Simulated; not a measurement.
# AlPH (doublet): r2SCAN0, wB97M-V over a scan of the distance Al1–H3, 6-31G

Aim: run AlPH (doublet) with these functionals over a scan of the distance Al1–H3, and hold them against the top wave-function level at the same points.

Program: an electronic-structure code, Gaussian basis. Level of theory: 6-31G, all electrons in the functionals. These are calculated values, not measurements.

To be run: r2SCAN0, wB97M-V, at 1.291 Å; 1.390 Å; 1.581 Å; 1.761 Å; 1.931 Å; 2.181 Å; 2.503 Å; 2.905 Å; 3.438 Å; 4.306 Å; 5.462 Å.

18 further runs of the same task are left out: 1 for a known fault of the program, 15 that didn't finish, 2 set aside as unsound or not needed.

## Step 1: The geometry

The geometry derives from a PBE0/def2-TZVP stationary point (not a proven minimum). One bond is set to the value named and the two fragments are kept rigid.

3 atoms, charge 0, spin multiplicity 2.

Atoms are counted from 1 here; the program's logs count them from 0.

Bond lengths: Al1–P2 2.144 Å, Al1–H3 1.581 Å. Angles: P2–Al1–H3 180.0°.

No dispersion term is added; wB97M-V holds VV10 nonlocal correlation.

The geometry shown and the zero of energy belong to the point 1.581 Å. The yardstick, FCI, and other wave-function levels (R restricted, U unrestricted, valence and pair active spaces) come from earlier runs.

## Step 2: r2SCAN0, 1.291 Å

in.yaml reads:

```yaml
crystal:
  periodic: [false, false, false]
  atoms:
    - {symbol: Al, position_ang: [0.000000, 0.000000, 0.284400]}
    - {symbol: P, position_ang: [0.000000, 0.000000, -1.859800]}
    - {symbol: H, position_ang: [0.000000, 0.000000, 1.575400]}
basis:
  gaussian: {orbitals: 6-31G}
magnetization: {spin_polarized: true, initial_magnetization: 1}
hamiltonian: {xc: {name: r2SCAN0}}
```

On the command line:

```bash
dft run in.yaml --threads 1 --pin off --events-out ev --progress --plain --max-ram 2393MiB
```

Output:

```text
Functional definition: r2SCAN0
  name "r2SCAN0"
  cite "Bursch, Neugebauer, Ehlert & Grimme, J. Chem. Phys. 156, 134105 (2022) doi:10.1063/5.0086040"
  cite "Furness, Kaplan, Ning, Perdew & Sun, J. Phys. Chem. Lett. 11, 8208 (2020) doi:10.1021/acs.jpclett.0c02405"
  cite "Furness, Kaplan, Ning, Perdew & Sun, J. Phys. Chem. Lett. 11, 9248 (2020) doi:10.1021/acs.jpclett.0c03077"
  parent r2scan
  parameter a = 0.25
  parameter k0 = 0.174
  parameter k1 = 0.065
  parameter a1 = 4.9479
  exchange = (1 - a)*r2scan_x(k0 = k0, k1 = k1, a1 = a1) + a*exact_x
  correlation = r2scan_c
310 factors; integrals over basis functions are off by at most 1.5e-4 eV
mean field evaluation 1: about -15894.0998 eV, gradient 1.2e1 eV
mean field evaluation 2: about -15889.3879 eV, gradient 2.5e1 eV
mean field evaluation 4: about -15895.4734 eV, gradient 3.7e-1 eV
mean field evaluation 8: about -15895.5018 eV, gradient 5.9e-2 eV
mean field evaluation 16: about -15895.5024 eV, gradient 1.0e-4 eV
mean field -15895.50242660 eV, -584.1489398191 hartree, gradient 1.9e-5 eV, S^2 0.763500; 2 other end points of the search recorded, 0 dependent functions left out
reference -15895.50243771 eV, -584.1489402274 hartree; 15, 14 occupied and 13, 14 virtual orbitals, 310 factors
Total energy: -15895.50243771 eV, -584.1489402274 hartree
```

Wall time 2.5 s (1 thread of Arm Neoverse V2, shared host).

From the report: ⟨S²⟩ of the determinant 0.763 (pure doublet: 0.75).

## Step 3: r2SCAN0, 1.390 Å

in.yaml reads:

```yaml
crystal:
  periodic: [false, false, false]
  atoms:
    - {symbol: Al, position_ang: [0.000000, 0.000000, 0.251400]}
    - {symbol: P, position_ang: [0.000000, 0.000000, -1.892800]}
    - {symbol: H, position_ang: [0.000000, 0.000000, 1.641400]}
basis:
  gaussian: {orbitals: 6-31G}
magnetization: {spin_polarized: true, initial_magnetization: 1}
hamiltonian: {xc: {name: r2SCAN0}}
```

Launched as before.

Output, shortened:

```text
Functional definition: r2SCAN0
  name "r2SCAN0"
  cite "Bursch, Neugebauer, Ehlert & Grimme, J. Chem. Phys. 156, 134105 (2022) doi:10.1063/5.0086040"
  cite "Furness, Kaplan, Ning, Perdew & Sun, J. Phys. Chem. Lett. 11, 8208 (2020) doi:10.1021/acs.jpclett.0c02405"
  cite "Furness, Kaplan, Ning, Perdew & Sun, J. Phys. Chem. Lett. 11, 9248 (2020) doi:10.1021/acs.jpclett.0c03077"
  parent r2scan
[...]
310 factors; integrals over basis functions are off by at most 1.1e-4 eV
[...]
mean field -15896.06080510 eV, -584.1694598502 hartree, gradient 2.2e-5 eV, S^2 0.763037; 2 other end points of the search recorded, 0 dependent functions left out
reference -15896.06081608 eV, -584.1694602541 hartree; 15, 14 occupied and 13, 14 virtual orbitals, 310 factors
Total energy: -15896.06081608 eV, -584.1694602541 hartree
```

Wall time 2.4 s (1 thread of Arm Neoverse V2, shared host).

From the report: ⟨S²⟩ of the determinant 0.763 (pure doublet: 0.75).

## Step 4: r2SCAN0, 1.581 Å

in.yaml reads:

```yaml
crystal:
  periodic: [false, false, false]
  atoms:
    - {symbol: Al, position_ang: [0.000000, 0.000000, 0.187600]}
    - {symbol: P, position_ang: [0.000000, 0.000000, -1.956600]}
    - {symbol: H, position_ang: [0.000000, 0.000000, 1.769000]}
basis:
  gaussian: {orbitals: 6-31G}
magnetization: {spin_polarized: true, initial_magnetization: 1}
hamiltonian: {xc: {name: r2SCAN0}}
```

Launched as before.

Output, shortened:

```text
Functional definition: r2SCAN0
  name "r2SCAN0"
  cite "Bursch, Neugebauer, Ehlert & Grimme, J. Chem. Phys. 156, 134105 (2022) doi:10.1063/5.0086040"
  cite "Furness, Kaplan, Ning, Perdew & Sun, J. Phys. Chem. Lett. 11, 8208 (2020) doi:10.1021/acs.jpclett.0c02405"
  cite "Furness, Kaplan, Ning, Perdew & Sun, J. Phys. Chem. Lett. 11, 9248 (2020) doi:10.1021/acs.jpclett.0c03077"
  parent r2scan
[...]
310 factors; integrals over basis functions are off by at most 1.3e-4 eV
[...]
mean field -15896.41171911 eV, -584.1823557023 hartree, gradient 2.9e-5 eV, S^2 0.762286; 2 other end points of the search recorded, 0 dependent functions left out
reference -15896.41172990 eV, -584.1823560990 hartree; 15, 14 occupied and 13, 14 virtual orbitals, 310 factors
Total energy: -15896.41172990 eV, -584.1823560990 hartree
```

It took 2.6 s on 1 thread of Arm Neoverse V2, shared host.

From the report: ⟨S²⟩ of the determinant 0.762 (pure doublet: 0.75).

## Step 5: r2SCAN0, 1.761 Å

in.yaml reads:

```yaml
crystal:
  periodic: [false, false, false]
  atoms:
    - {symbol: Al, position_ang: [0.000000, 0.000000, 0.127733]}
    - {symbol: P, position_ang: [0.000000, 0.000000, -2.016467]}
    - {symbol: H, position_ang: [0.000000, 0.000000, 1.888733]}
basis:
  gaussian: {orbitals: 6-31G}
magnetization: {spin_polarized: true, initial_magnetization: 1}
hamiltonian: {xc: {name: r2SCAN0}}
```

Same command.

Output, shortened:

```text
Functional definition: r2SCAN0
  name "r2SCAN0"
  cite "Bursch, Neugebauer, Ehlert & Grimme, J. Chem. Phys. 156, 134105 (2022) doi:10.1063/5.0086040"
  cite "Furness, Kaplan, Ning, Perdew & Sun, J. Phys. Chem. Lett. 11, 8208 (2020) doi:10.1021/acs.jpclett.0c02405"
  cite "Furness, Kaplan, Ning, Perdew & Sun, J. Phys. Chem. Lett. 11, 9248 (2020) doi:10.1021/acs.jpclett.0c03077"
  parent r2scan
[...]
310 factors; integrals over basis functions are off by at most 1.3e-4 eV
[...]
mean field -15896.25266246 eV, -584.1765104785 hartree, gradient 4.6e-5 eV, S^2 0.761864; 2 other end points of the search recorded, 0 dependent functions left out
reference -15896.25267313 eV, -584.1765108706 hartree; 15, 14 occupied and 13, 14 virtual orbitals, 310 factors
Total energy: -15896.25267313 eV, -584.1765108706 hartree
```

It took 2.4 s on 1 thread of Arm Neoverse V2, shared host.

From the report: ⟨S²⟩ of the determinant 0.762 (pure doublet: 0.75).

From 1.581 Å: +0.159 eV.

## Step 6: r2SCAN0, 1.931 Å

in.yaml reads:

```yaml
crystal:
  periodic: [false, false, false]
  atoms:
    - {symbol: Al, position_ang: [0.000000, 0.000000, 0.071067]}
    - {symbol: P, position_ang: [0.000000, 0.000000, -2.073133]}
    - {symbol: H, position_ang: [0.000000, 0.000000, 2.002067]}
basis:
  gaussian: {orbitals: 6-31G}
magnetization: {spin_polarized: true, initial_magnetization: 1}
hamiltonian: {xc: {name: r2SCAN0}}
```

Launched as before.

Output, shortened:

```text
Functional definition: r2SCAN0
  name "r2SCAN0"
  cite "Bursch, Neugebauer, Ehlert & Grimme, J. Chem. Phys. 156, 134105 (2022) doi:10.1063/5.0086040"
  cite "Furness, Kaplan, Ning, Perdew & Sun, J. Phys. Chem. Lett. 11, 8208 (2020) doi:10.1021/acs.jpclett.0c02405"
  cite "Furness, Kaplan, Ning, Perdew & Sun, J. Phys. Chem. Lett. 11, 9248 (2020) doi:10.1021/acs.jpclett.0c03077"
  parent r2scan
[...]
310 factors; integrals over basis functions are off by at most 1.1e-4 eV
[...]
mean field -15895.89508058 eV, -584.1633695868 hartree, gradient 1.7e-5 eV, S^2 0.761991; 0 other end points of the search recorded, 0 dependent functions left out
reference -15895.89509117 eV, -584.1633699759 hartree; 15, 14 occupied and 13, 14 virtual orbitals, 310 factors
Total energy: -15895.89509117 eV, -584.1633699759 hartree
```

Wall time 2.4 s (1 thread of Arm Neoverse V2, shared host).

From the report: ⟨S²⟩ of the determinant 0.762 (pure doublet: 0.75).

From 1.581 Å: +0.517 eV.

## Step 7: r2SCAN0, 2.181 Å

in.yaml reads:

```yaml
crystal:
  periodic: [false, false, false]
  atoms:
    - {symbol: Al, position_ang: [0.000000, 0.000000, -0.012267]}
    - {symbol: P, position_ang: [0.000000, 0.000000, -2.156467]}
    - {symbol: H, position_ang: [0.000000, 0.000000, 2.168733]}
basis:
  gaussian: {orbitals: 6-31G}
magnetization: {spin_polarized: true, initial_magnetization: 1}
hamiltonian: {xc: {name: r2SCAN0}}
```

Launched as before.

Output, shortened:

```text
Functional definition: r2SCAN0
  name "r2SCAN0"
  cite "Bursch, Neugebauer, Ehlert & Grimme, J. Chem. Phys. 156, 134105 (2022) doi:10.1063/5.0086040"
  cite "Furness, Kaplan, Ning, Perdew & Sun, J. Phys. Chem. Lett. 11, 8208 (2020) doi:10.1021/acs.jpclett.0c02405"
  cite "Furness, Kaplan, Ning, Perdew & Sun, J. Phys. Chem. Lett. 11, 9248 (2020) doi:10.1021/acs.jpclett.0c03077"
  parent r2scan
[...]
310 factors; integrals over basis functions are off by at most 1.0e-4 eV
[...]
mean field -15895.23395222 eV, -584.1390735674 hartree, gradient 3.7e-5 eV, S^2 0.768427; 5 other end points of the search recorded, 0 dependent functions left out
reference -15895.23396268 eV, -584.1390739520 hartree; 15, 14 occupied and 13, 14 virtual orbitals, 310 factors
Total energy: -15895.23396268 eV, -584.1390739520 hartree
```

It took 3.3 s on 1 thread of Arm Neoverse V2, shared host.

From the report: ⟨S²⟩ of the determinant 0.768 (pure doublet: 0.75).

From 1.581 Å: +1.178 eV.

## Step 8: r2SCAN0, 2.503 Å

in.yaml reads:

```yaml
crystal:
  periodic: [false, false, false]
  atoms:
    - {symbol: Al, position_ang: [0.000000, 0.000000, -0.119600]}
    - {symbol: P, position_ang: [0.000000, 0.000000, -2.263800]}
    - {symbol: H, position_ang: [0.000000, 0.000000, 2.383400]}
basis:
  gaussian: {orbitals: 6-31G}
magnetization: {spin_polarized: true, initial_magnetization: 1}
hamiltonian: {xc: {name: r2SCAN0}}
```

The command is unchanged.

Output, shortened:

```text
Functional definition: r2SCAN0
  name "r2SCAN0"
  cite "Bursch, Neugebauer, Ehlert & Grimme, J. Chem. Phys. 156, 134105 (2022) doi:10.1063/5.0086040"
  cite "Furness, Kaplan, Ning, Perdew & Sun, J. Phys. Chem. Lett. 11, 8208 (2020) doi:10.1021/acs.jpclett.0c02405"
  cite "Furness, Kaplan, Ning, Perdew & Sun, J. Phys. Chem. Lett. 11, 9248 (2020) doi:10.1021/acs.jpclett.0c03077"
  parent r2scan
[...]
310 factors; integrals over basis functions are off by at most 1.1e-4 eV
[...]
mean field -15894.46851275 eV, -584.1109441859 hartree, gradient 5.0e-5 eV, S^2 1.145727; 4 other end points of the search recorded, 0 dependent functions left out
reference -15894.46852300 eV, -584.1109445627 hartree; 15, 14 occupied and 13, 14 virtual orbitals, 310 factors
Total energy: -15894.46852300 eV, -584.1109445627 hartree
```

Run time: 2.5 s. Hardware: 1 thread of Arm Neoverse V2, shared host.

From the report: ⟨S²⟩ of the determinant 1.146 (pure doublet: 0.75).

From 1.581 Å: +1.943 eV.

## Step 9: r2SCAN0, 2.905 Å

in.yaml reads:

```yaml
crystal:
  periodic: [false, false, false]
  atoms:
    - {symbol: Al, position_ang: [0.000000, 0.000000, -0.253600]}
    - {symbol: P, position_ang: [0.000000, 0.000000, -2.397800]}
    - {symbol: H, position_ang: [0.000000, 0.000000, 2.651400]}
basis:
  gaussian: {orbitals: 6-31G}
magnetization: {spin_polarized: true, initial_magnetization: 1}
hamiltonian: {xc: {name: r2SCAN0}}
```

Launched as before.

Output, shortened:

```text
Functional definition: r2SCAN0
  name "r2SCAN0"
  cite "Bursch, Neugebauer, Ehlert & Grimme, J. Chem. Phys. 156, 134105 (2022) doi:10.1063/5.0086040"
  cite "Furness, Kaplan, Ning, Perdew & Sun, J. Phys. Chem. Lett. 11, 8208 (2020) doi:10.1021/acs.jpclett.0c02405"
  cite "Furness, Kaplan, Ning, Perdew & Sun, J. Phys. Chem. Lett. 11, 9248 (2020) doi:10.1021/acs.jpclett.0c03077"
  parent r2scan
[...]
310 factors; integrals over basis functions are off by at most 1.3e-4 eV
[...]
mean field -15893.97445596 eV, -584.0927879335 hartree, gradient 1.6e-5 eV, S^2 1.483005; 9 other end points of the search recorded, 0 dependent functions left out
reference -15893.97446618 eV, -584.0927883092 hartree; 15, 14 occupied and 13, 14 virtual orbitals, 310 factors
Total energy: -15893.97446618 eV, -584.0927883092 hartree
```

Wall time 8 s (1 thread of Arm Neoverse V2, shared host).

From the report: ⟨S²⟩ of the determinant 1.483 (pure doublet: 0.75). The determinant is far from a pure spin state, so its energy mixes those of several spin states (harmless only where they are near-degenerate, as at dissociation).

From 1.581 Å: +2.437 eV.

## Step 10: r2SCAN0, 3.438 Å

in.yaml reads:

```yaml
crystal:
  periodic: [false, false, false]
  atoms:
    - {symbol: Al, position_ang: [0.000000, 0.000000, -0.431267]}
    - {symbol: P, position_ang: [0.000000, 0.000000, -2.575467]}
    - {symbol: H, position_ang: [0.000000, 0.000000, 3.006733]}
basis:
  gaussian: {orbitals: 6-31G}
magnetization: {spin_polarized: true, initial_magnetization: 1}
hamiltonian: {xc: {name: r2SCAN0}}
```

The command is unchanged.

Output, shortened:

```text
Functional definition: r2SCAN0
  name "r2SCAN0"
  cite "Bursch, Neugebauer, Ehlert & Grimme, J. Chem. Phys. 156, 134105 (2022) doi:10.1063/5.0086040"
  cite "Furness, Kaplan, Ning, Perdew & Sun, J. Phys. Chem. Lett. 11, 8208 (2020) doi:10.1021/acs.jpclett.0c02405"
  cite "Furness, Kaplan, Ning, Perdew & Sun, J. Phys. Chem. Lett. 11, 9248 (2020) doi:10.1021/acs.jpclett.0c03077"
  parent r2scan
[...]
310 factors; integrals over basis functions are off by at most 2.3e-4 eV
[...]
mean field -15893.68004436 eV, -584.0819685070 hartree, gradient 1.0e-5 eV, S^2 1.671865; 11 other end points of the search recorded, 0 dependent functions left out
reference -15893.68005472 eV, -584.0819688875 hartree; 15, 14 occupied and 13, 14 virtual orbitals, 310 factors
Total energy: -15893.68005472 eV, -584.0819688875 hartree
```

Run time: 9.5 s. Hardware: 1 thread of Arm Neoverse V2, shared host.

From the report: ⟨S²⟩ of the determinant 1.672 (pure doublet: 0.75). The determinant is far from a pure spin state, so its energy mixes those of several spin states (harmless only where they are near-degenerate, as at dissociation).

From 1.581 Å: +2.732 eV.

## Step 11: r2SCAN0, 4.306 Å

in.yaml reads:

```yaml
crystal:
  periodic: [false, false, false]
  atoms:
    - {symbol: Al, position_ang: [0.000000, 0.000000, 0.720600]}
    - {symbol: P, position_ang: [0.000000, 0.000000, 2.864800]}
    - {symbol: H, position_ang: [0.000000, 0.000000, -3.585400]}
basis:
  gaussian: {orbitals: 6-31G}
magnetization: {spin_polarized: true, initial_magnetization: 1}
hamiltonian: {xc: {name: r2SCAN0}}
```

Same command.

Output, shortened:

```text
Functional definition: r2SCAN0
  name "r2SCAN0"
  cite "Bursch, Neugebauer, Ehlert & Grimme, J. Chem. Phys. 156, 134105 (2022) doi:10.1063/5.0086040"
  cite "Furness, Kaplan, Ning, Perdew & Sun, J. Phys. Chem. Lett. 11, 8208 (2020) doi:10.1021/acs.jpclett.0c02405"
  cite "Furness, Kaplan, Ning, Perdew & Sun, J. Phys. Chem. Lett. 11, 9248 (2020) doi:10.1021/acs.jpclett.0c03077"
  parent r2scan
[...]
311 factors; integrals over basis functions are off by at most 1.1e-4 eV
[...]
mean field -15893.54782674 eV, -584.0771095990 hartree, gradient 1.3e-5 eV, S^2 1.755053; 11 other end points of the search recorded, 0 dependent functions left out
reference -15893.54783733 eV, -584.0771099883 hartree; 15, 14 occupied and 13, 14 virtual orbitals, 311 factors
Total energy: -15893.54783733 eV, -584.0771099883 hartree
```

Wall time 10 s (1 thread of Arm Neoverse V2, shared host).

From the report: ⟨S²⟩ of the determinant 1.755 (pure doublet: 0.75). The determinant is far from a pure spin state, so its energy mixes those of several spin states (harmless only where they are near-degenerate, as at dissociation).

From 1.581 Å: +2.864 eV.

## Step 12: r2SCAN0, 5.462 Å

in.yaml reads:

```yaml
crystal:
  periodic: [false, false, false]
  atoms:
    - {symbol: Al, position_ang: [0.000000, 0.000000, -1.105933]}
    - {symbol: P, position_ang: [0.000000, 0.000000, -3.250133]}
    - {symbol: H, position_ang: [0.000000, 0.000000, 4.356067]}
basis:
  gaussian: {orbitals: 6-31G}
magnetization: {spin_polarized: true, initial_magnetization: 1}
hamiltonian: {xc: {name: r2SCAN0}}
```

The command is unchanged.

Output, shortened:

```text
Functional definition: r2SCAN0
  name "r2SCAN0"
  cite "Bursch, Neugebauer, Ehlert & Grimme, J. Chem. Phys. 156, 134105 (2022) doi:10.1063/5.0086040"
  cite "Furness, Kaplan, Ning, Perdew & Sun, J. Phys. Chem. Lett. 11, 8208 (2020) doi:10.1021/acs.jpclett.0c02405"
  cite "Furness, Kaplan, Ning, Perdew & Sun, J. Phys. Chem. Lett. 11, 9248 (2020) doi:10.1021/acs.jpclett.0c03077"
  parent r2scan
[...]
310 factors; integrals over basis functions are off by at most 2.5e-4 eV
[...]
mean field -15893.52079576 eV, -584.0761162290 hartree, gradient 1.1e-5 eV, S^2 1.763311; 9 other end points of the search recorded, 0 dependent functions left out
reference -15893.52080674 eV, -584.0761166324 hartree; 15, 14 occupied and 13, 14 virtual orbitals, 310 factors
Total energy: -15893.52080674 eV, -584.0761166324 hartree
```

It took 9 s on 1 thread of Arm Neoverse V2, shared host.

From the report: ⟨S²⟩ of the determinant 1.763 (pure doublet: 0.75). The determinant is far from a pure spin state, so its energy mixes those of several spin states (harmless only where they are near-degenerate, as at dissociation).

From 1.581 Å: +2.891 eV.

## Step 13: wB97M-V, 1.291 Å

in.yaml reads:

```yaml
crystal:
  periodic: [false, false, false]
  atoms:
    - {symbol: Al, position_ang: [0.000000, 0.000000, 0.284400]}
    - {symbol: P, position_ang: [0.000000, 0.000000, -1.859800]}
    - {symbol: H, position_ang: [0.000000, 0.000000, 1.575400]}
basis:
  gaussian: {orbitals: 6-31G}
magnetization: {spin_polarized: true, initial_magnetization: 1}
hamiltonian: {xc: {name: wB97M-V}}
output: {forces: true, orbitals: {seedname: orbitals}}
```

Same command.

Output, shortened:

```text
Functional definition: wB97M-V
  name "wB97M-V"
  cite "Mardirossian & Head-Gordon, J. Chem. Phys. 144, 214110 (2016) doi:10.1063/1.4952647"
  cite "Becke, J. Chem. Phys. 107, 8554 (1997) doi:10.1063/1.475007"
  cite "Vydrov & Van Voorhis, J. Chem. Phys. 133, 244103 (2010) doi:10.1063/1.3521275"
  # Of w^i u^j: cxij and so on, Table III.
[...]
  gx(w, u) = 1 - cx + cx01*u + cx10*w
  gss(w, u) = css00 + css04*u^4 + css10*w + css20*w^2 + css43*w^4*u^3
  gos(w, u) = cos00 + cos10*w + (cos20 + cos21*u)*w^2 + (cos60 + cos61*u)*w^6
[...]
      + integral(e_c_pw_mod_opposite_spin*gos(b97_w_opposite, b97_u_opposite)) + vv10(b, c)
310 factors; integrals over basis functions are off by at most 1.5e-4 eV
136 factors; integrals over basis functions are off by at most 5.1e-6 eV
[...]
mean field -15896.17913453 eV, -584.1738083768 hartree, gradient 2.1e-5 eV, S^2 0.754615; 0 other end points of the search recorded, 0 dependent functions left out
[...]
reference -15896.17917383 eV, -584.1738098210 hartree; 15, 14 occupied and 13, 14 virtual orbitals, 310 factors
Total energy: -15896.17917383 eV, -584.1738098210 hartree
Atom 0 at     0.000000     0.000000     0.284400 Å, force     0.000000     0.000000    -6.421277 eV/Å
Atom 1 at     0.000000     0.000000    -1.859800 Å, force     0.000000     0.000000    -0.939987 eV/Å
Atom 2 at     0.000000     0.000000     1.575400 Å, force     0.000000    -0.000000     7.361264 eV/Å
Dipole moment:    -0.000000     0.000000     0.758157 e Å
```

It took 5.5 s on 1 thread of Arm Neoverse V2, shared host.

From the report: ⟨S²⟩ of the determinant 0.755 (pure doublet: 0.75).

## Step 14: wB97M-V, 1.390 Å

in.yaml reads:

```yaml
crystal:
  periodic: [false, false, false]
  atoms:
    - {symbol: Al, position_ang: [0.000000, 0.000000, 0.251400]}
    - {symbol: P, position_ang: [0.000000, 0.000000, -1.892800]}
    - {symbol: H, position_ang: [0.000000, 0.000000, 1.641400]}
basis:
  gaussian: {orbitals: 6-31G}
magnetization: {spin_polarized: true, initial_magnetization: 1}
hamiltonian: {xc: {name: wB97M-V}}
output: {orbitals: {seedname: orbitals}}
```

Same command.

Output, shortened:

```text
Functional definition: wB97M-V
  name "wB97M-V"
  cite "Mardirossian & Head-Gordon, J. Chem. Phys. 144, 214110 (2016) doi:10.1063/1.4952647"
  cite "Becke, J. Chem. Phys. 107, 8554 (1997) doi:10.1063/1.475007"
  cite "Vydrov & Van Voorhis, J. Chem. Phys. 133, 244103 (2010) doi:10.1063/1.3521275"
  # Of w^i u^j: cxij and so on, Table III.
[...]
  gx(w, u) = 1 - cx + cx01*u + cx10*w
  gss(w, u) = css00 + css04*u^4 + css10*w + css20*w^2 + css43*w^4*u^3
  gos(w, u) = cos00 + cos10*w + (cos20 + cos21*u)*w^2 + (cos60 + cos61*u)*w^6
[...]
      + integral(e_c_pw_mod_opposite_spin*gos(b97_w_opposite, b97_u_opposite)) + vv10(b, c)
310 factors; integrals over basis functions are off by at most 1.1e-4 eV
136 factors; integrals over basis functions are off by at most 5.1e-6 eV
[...]
mean field -15896.72782251 eV, -584.1939722882 hartree, gradient 1.9e-5 eV, S^2 0.754537; 0 other end points of the search recorded, 0 dependent functions left out
reference -15896.72786188 eV, -584.1939737349 hartree; 15, 14 occupied and 13, 14 virtual orbitals, 310 factors
Total energy: -15896.72786188 eV, -584.1939737349 hartree
```

It took 4.4 s on 1 thread of Arm Neoverse V2, shared host.

From the report: ⟨S²⟩ of the determinant 0.755 (pure doublet: 0.75).

(Part 1 of 2 ends here.)
